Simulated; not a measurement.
# GaS: computed property card

GaS:
```yaml
crystal:
  lattice:
    - [3.59053, 0.00000, 0.00000]
    - [-1.79527, 3.10949, 0.00000]
    - [0.00000, 0.00000, 15.44702]
  atoms:
    - { symbol: Ga, position: [0.33333, 0.66667, 0.17077] }
    - { symbol: Ga, position: [0.66667, 0.33333, 0.67077] }
    - { symbol: Ga, position: [0.33333, 0.66667, 0.32923] }
    - { symbol: Ga, position: [0.66667, 0.33333, 0.82923] }
    - { symbol: S, position: [0.33333, 0.66667, 0.60033] }
    - { symbol: S, position: [0.66667, 0.33333, 0.10033] }
    - { symbol: S, position: [0.33333, 0.66667, 0.89967] }
    - { symbol: S, position: [0.66667, 0.33333, 0.39967] }
```

Space group P6_3/mmc (No. 194); conventional cell a = 3.591 Å, b = 3.591 Å, c = 15.447 Å, α = 90.00°, β = 90.00°, γ = 120.00°.

Method: PBE+D3(BJ) in a plane-wave PAW code. The cell and atoms are relaxed at this level. Other levels are named where they apply.

Cell and energy:

- Volume per atom: 21.56 Å³
- Density: 3.92 g/cm³
- Formation energy from the elements (no fitted shifts): -0.67 eV/atom

Electronic structure:

Band gap: 1.56 eV (indirect)
Valence-band maximum: at Γ
Conduction-band minimum: at M (3 equivalent valleys)
Smallest direct gap on the standard path: 1.65 eV
Electron effective mass: 0.26, 0.95, 4.8 mₑ (principal values)
Electron effective mass with spin–orbit coupling: 0.26, 0.95, 4.8 mₑ (principal values)
Hole effective mass: 0.15, 2.6, 2.6 mₑ (principal values)
Hole effective mass with spin–orbit coupling: 0.15, 2.5, 2.5 mₑ (principal values)
HSE06 gap on the PBE+D3(BJ) cell: 2.25 eV
Gap with spin–orbit coupling: 1.55 eV

Mechanics:

- Bulk modulus (Birch–Murnaghan fit): 27.6 GPa
- Pressure derivative B′: 11.8
- Elastic constants (relaxed ions, GPa): C11 = 111, C12 = 28.3, C13 = 9.7, C33 = 38.8, C44 = 9.6
- Mechanical stability: stable (all eigenvalues of C positive)
- Hill bulk and shear moduli: 34.4 and 21.4 GPa
- Young's modulus: 53.3 GPa
- Poisson's ratio: 0.24
- Debye temperature from the elastic constants: 278 K

Dielectric response:

* **Electronic dielectric constant ε∞ (DFPT)**: 6.99 (xx = yy), 5.49 (zz)
* **Static dielectric constant ε0 (ions relaxed, cell fixed)**: 10.2 (xx = yy), 6.00 (zz)
* **Born charges (a third of the trace)**: Ga +1.84, S -1.84 e

Phonons:

- Highest zone-centre frequency (without LO–TO term) = 358 cm⁻¹
- Zone-centre stability = no imaginary mode at Γ
- Dynamical stability on the path = stable (no imaginary branch)
- Zero-point energy = 40.0 meV/atom
- Vibrational entropy at 300 K = 29.5 J/(K·mol of atoms)

Charges:

- Bader charges: Ga +0.82, S -0.82 e

Measured values beside these (the calculation is for a static lattice, so differences also hold thermal and zero-point effects unless the basis says static lattice):

```tsv
quantity	measured	PBE+D3(BJ)	basis and source
gap (eV)	2.50	1.56 (1.55 with spin–orbit coupling); HSE06 2.25	compiled measured gap; kind and temperature not stated; temperature not stated; as given in Manish Kothakonda, Aaron D. Kaplan, Eric B. Isaacs et al., ACS Materials Au (2022), arXiv:2208.02841
```

The cell was relaxed with PBE+D3(BJ) under the symmetry of its start. The references are the lowest solids computed at this level, not always the standard phases. Scalar-relativistic: spin–orbit coupling is off unless named, which matters more the heavier the elements.

Potentials: the later of the program's two PAW sets.
